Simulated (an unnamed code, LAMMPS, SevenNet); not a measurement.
Ladder of methods for the equilibrium lattice constant a of rock-salt NaBr

Reference value: 5.926 Å (measured, low temperature, not corrected to a static lattice; as tabulated in Doll and Stoll (1998), arXiv:cond-mat/9801031).

```
level (code)                                  value (Å)  difference (%)
--------------------------------------------  ---------  --------------
ionic model catlow1977 (shell model, LAMMPS)      5.882           -0.74
SevenNet-l3i5 (SevenNet)                          6.040           +1.92
LDA (unnamed code)                                      5.785           -2.38
PBE (unnamed code)                                      6.036           +1.86
PBE-D3(BJ) (unnamed code)                               5.898           -0.47
r²SCAN-D4 (unnamed code)                                5.924           -0.03
PBE0 (unnamed code)                                     5.987           +1.03
```

Leaving aside ionic model catlow1977, which can be fitted to such values or carry a doubt: Of these levels r²SCAN-D4 (-0.03 %) comes nearest. LDA (-2.38 %) misses by most. Within 0.5 %: PBE-D3(BJ), r²SCAN-D4.

The reference has no zero-point or thermal correction, while the calculations are for a static lattice, so the differences are not the levels' errors alone. A static lattice is as a rule a little smaller than the measured one.  Cutoffs and k meshes differ between the levels. The unnamed code's density-functional and Hartree–Fock values are scalar-relativistic unless marked +SOC, with PAW data made under PBE.

Empirical potentials (ionic model catlow1977) are fitted to chosen data, which need not cover the solid at hand: agreement can be built in, and what lay outside the fit can be far off. Machine-learned potentials (SevenNet-l3i5) are trained on DFT data, which may include these solids.

Differences are worked out from the printed values.

The unnamed code is a quantum-chemistry and plane-wave program.
